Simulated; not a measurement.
In DFT-PBE with PAW potentials, Ru in the hcp (Mg type) structure (P6_3/mmc) relaxes to a = 2.721 Å, c = 4.295 Å. Ru has 12 nearest neighbours from 2.66 Å (anticuboctahedral).

Electronic character: metallic (no gap).

An equation-of-state fit gives a bulk modulus of 311 GPa. The relaxed-ion elastic constants in GPa are C11 = 567, C12 = 181, C13 = 169, C33 = 637, C44 = 185. The elastic constants imply a Debye temperature near 552 K.

Measured, for comparison: V (Å³/atom) 13.45 [static lattice; 0 K; as given in K. Lejaeghere, V. Van Speybroeck, G. Van Oost et al., Critical reviews in solid state and materials sciences (2013), arXiv:1204.2733] against 13.77; B₀ (GPa) 318 [static lattice; 0 K; as given in Vázquez-Parga, Fernández-Martínez, Viñes, J. Chem. Theory Comput. (2023), doi:10.1021/acs.jctc.3c00612] against 311; C11 (GPa) 563 [temperature not stated; as given in Michael J. Mehl, Dimitrios A. Papaconstantopoulos, Physical review. B, Condensed matter (1996), arXiv:mtrl-th/9602003] against 567. The calculation is for a static lattice.

The PBE relaxation kept the symmetry of its start. The run is not spin-polarised. As this level gives no gap, shear constants depend on the k-mesh and smearing (Fermi–Dirac, 0.1 eV here). Axis ratios of metals converge slowly with the k-mesh, so a and c are less sure than the volume. Spin–orbit coupling is left out wherever it is not named.

Potentials: the later of the program's two PAW sets.
